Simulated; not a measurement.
NbB2 in space group P6/mmm (No. 191; Nb on 1a, B on 2d), PBE (plane waves, PAW), all energies at zero smearing, with the estimated change up to a 700 eV cutoff added, with one set of potentials and settings (totals compare only within such a set). Cell of 3 atoms (1 Nb, 2 B): -4866.309 eV.

```tsv
element	reference phase	E (eV/atom)
Nb	Im-3m, 1 atoms in the cell	-4552.2836
B	R-3m, 12 atoms in the cell	-155.9161
```

Formation energy per atom, worked out: (-4866.309 − 1×(-4552.2836) − 2×(-155.9161))/3 = -0.731 eV/atom (-71 kJ per mol of atoms), at 0 K, without zero-point energy or fitted corrections.

Measured, for comparison: ΔH_f (eV/atom) -0.62 [room temperature; 298 K; as given in Amanda Wang, Ryan Kingsbury, Matthew McDermott et al., Scientific Reports (2021), doi:10.1038/s41598-021-94550-5] against -0.73. The calculation is for a static lattice.

The first step of the workflow began from a Materials Project structure, measured or hypothetical; the Crystallography Open Database files this formula in space group No. 191, but the cells were not matched. Whether it is the stable phase at ambient conditions was not checked. The PBE relaxation kept the symmetry of its start; whether a distortion lowers the energy is not shown. No spin polarisation was allowed. The references are the lowest solids computed at this level, not always the standard phases.

Potentials: the later of the program's two PAW sets.
